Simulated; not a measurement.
# C₄H₆O₂: one species, many methods

Aim: compute C₄H₆O₂ with functionals from several rungs and with coupled cluster, and see how far each lands from CCSD(T) at the basis-set limit for the atomisation energy.

The runs use an electronic-structure code, Gaussian basis; functionals in def2-TZVPP, the program's frozen cores in correlated methods.

Levels to be run: LDA (SPW92), PBE-D4, revPBE-D4, BLYP-D4, r2SCAN-D4, B97M-V, PBE0-D4, B3LYP-D4, r2SCANh-D4, r2SCAN0-D4, HSE06-D4, BHLYP-D4, CAM-B3LYP-D4, LC-ωPBE, ωB97X-V, ωB97M-V, B2PLYP, PBE-QIDH; CCSD(T)/def2-SVP; CCSD(T)/def2-TZVPP; MP2/def2-QZVPP; extrapolation to the limit; RPA on PBE.

### 1 Structure used throughout

All runs share one geometry, relaxed beforehand with PBE0-D4 in a triple-zeta def2 set.

SMILES `C=COC(C)=O`, 12 atoms, charge 0, spin multiplicity 1.

Atoms are counted from 1 here; the program's logs count them from 0.

Bond lengths: C1–C2 1.321 Å, C1–H7 1.083 Å, C1–H8 1.081 Å, C2–O3 1.371 Å, C2–H9 1.082 Å, O3–C4 1.359 Å, C4–C5 1.494 Å, C4–O6 1.197 Å, C5–H10 1.092 Å, C5–H11 1.092 Å, C5–H12 1.087 Å. Angles: C2–C1–H7 121.7°, C2–C1–H8 119.5°, H7–C1–H8 118.8°, C1–C2–O3 120.2°, C1–C2–H9 125.2°, O3–C2–H9 114.6°, C2–O3–C4 117.9°, O3–C4–C5 110.1°, O3–C4–O6 123.7°, C5–C4–O6 126.2°, C4–C5–H10 109.8°, C4–C5–H11 109.8°, C4–C5–H12 109.5°, H10–C5–H11 107.3°, H10–C5–H12 110.2°, H11–C5–H12 110.2°.

### 2 LDA

This LDA is Slater exchange with PW92 correlation.

in.yaml reads:

```yaml
crystal:
  periodic: [false, false, false]
  atoms:
    - {symbol: C, position_ang: [-0.549346, -2.475062, -0.098202]}
    - {symbol: C, position_ang: [-0.479707, -1.280377, 0.460260]}
    - {symbol: O, position_ang: [0.045730, -0.222220, -0.236267]}
    - {symbol: C, position_ang: [0.097605, 0.985185, 0.386060]}
    - {symbol: C, position_ang: [0.695766, 2.007360, -0.524474]}
    - {symbol: O, position_ang: [-0.287915, 1.173216, 1.503173]}
    - {symbol: H, position_ang: [-0.199791, -2.653369, -1.107280]}
    - {symbol: H, position_ang: [-0.966002, -3.300204, 0.461902]}
    - {symbol: H, position_ang: [-0.811951, -1.039852, 1.462002]}
    - {symbol: H, position_ang: [0.098071, 2.086334, -1.434671]}
    - {symbol: H, position_ang: [1.699261, 1.696216, -0.821232]}
    - {symbol: H, position_ang: [0.735181, 2.967673, -0.017172]}
basis:
  gaussian: {orbitals: def2-TZVPP}
hamiltonian: {xc: lda}
output: {orbitals: {seedname: orbitals}}
```

Run with:

```
$ dft run in.yaml --threads 4 --pin off --events-out ev --progress --plain --max-ram 10444MiB
```

After this run come: PBE-D4 (GGA); revPBE-D4 (GGA); BLYP-D4 (GGA); r2SCAN-D4 (meta-GGA); B97M-V (meta-GGA); PBE0-D4 (hybrid); B3LYP-D4 (hybrid); r2SCANh-D4 (hybrid); r2SCAN0-D4 (hybrid); HSE06-D4 (hybrid); BHLYP-D4 (hybrid); CAM-B3LYP-D4 (range-separated); LC-ωPBE (range-separated); ωB97X-V (range-separated); ωB97M-V (range-separated); B2PLYP (double hybrid); PBE-QIDH (double hybrid); CCSD(T) in def2-SVP; CCSD(T) in def2-TZVPP; MP2 in def2-QZVPP; RPA on PBE orbitals.

Before running them: what should the planned runs give, taken together? Wanted: atomisation energy, CCSD(T)/CBS; farthest beyond LDA; mean size of error, GGA; mean size of error, meta-GGA; mean size of error, hybrid; mean size of error, range-separated; mean size of error, double hybrid; gap, smallest and largest; T1 diagnostic.

**Answer**, as computed:

| quantity | value |
| --- | --- |
| atomisation energy, CCSD(T)/CBS | 53.559 eV |
| functionals within 0.268 eV (0.5 %) | B97M-V, B3LYP-D4, r2SCANh-D4, LC-ωPBE, ωB97X-V, PBE-QIDH |
| farthest beyond LDA | PBE-D4 (+2.004 eV) |
| mean size of error, GGA | 0.952 eV |
| mean size of error, meta-GGA | 0.312 eV |
| mean size of error, hybrid | 0.671 eV |
| mean size of error, range-separated | 0.246 eV |
| mean size of error, double hybrid | 0.232 eV |
| gap, smallest and largest | 4.69 eV (LDA (SPW92)), 12.04 eV (LC-ωPBE) |
| T1 diagnostic | 0.0144 |
| triples share of the correlation energy | 4.2 % |

In words: The LDA atomisation energy is off by 9.048 eV (17 %): it overbinds. PBE-D4 misses by +2.004 eV. Double hybrids carry the basis error of their MP2 part in triple zeta, and no dispersion term here, so their miss is partly the set-up's. The rungs double hybrid, range-separated miss on average by less than the doubt on the reference (0.268 eV), so they tie; GGA functionals have the largest mean beyond LDA (0.952 eV). Misses under about 0.268 eV are within the doubt on the reference itself, which lacks core-valence correlation, relativity and higher excitations. Hartree-Fock recovers 72 % of the binding; the rest is correlation. CCSD(T) in def2-SVP is off by -2.219 eV, which most functionals beat. The gap grows from 4.7 to 12.0 eV across the functionals, mostly with the share of exact exchange. Against the measured enthalpy of formation, CCSD(T)/CBS is off by +0.153 eV and PBE-D4 by -1.850 eV. Left out at every level are anharmonicity, which would lower the calculated values a little, and the spin-orbit lowering of the C, O atoms, which would raise them a little; core-valence correlation, missing in the reference, would lower it.

**Sources of the measured values.**

From CRC Handbook of Chemistry and Physics, for the gas of C4H6O2 at 298.15 K: enthalpy of formation -314.4 kJ/mol.

Cost: 23 of the runs behind this (inputs of 12 atoms) took 1.4 s to 5.3 min of wall time each (median 6.5 s), on 4 threads of Arm Neoverse V1. For example: BLYP-D4/def2-TZVPP single point, 2.3 s; PBE-D4/def2-TZVPP single point, 2.8 s; r2SCAN-D4/def2-TZVPP single point, 5.5 s; r2SCAN0-D4/def2-TZVPP single point, 7 s; wB97M-V/def2-TZVPP single point, 13 s; CCSD(T)/def2-TZVPP single point, 5.3 min. The times give a sense of scale, and aren't a controlled comparison. The hosts were shared with other jobs. The program was a development build.
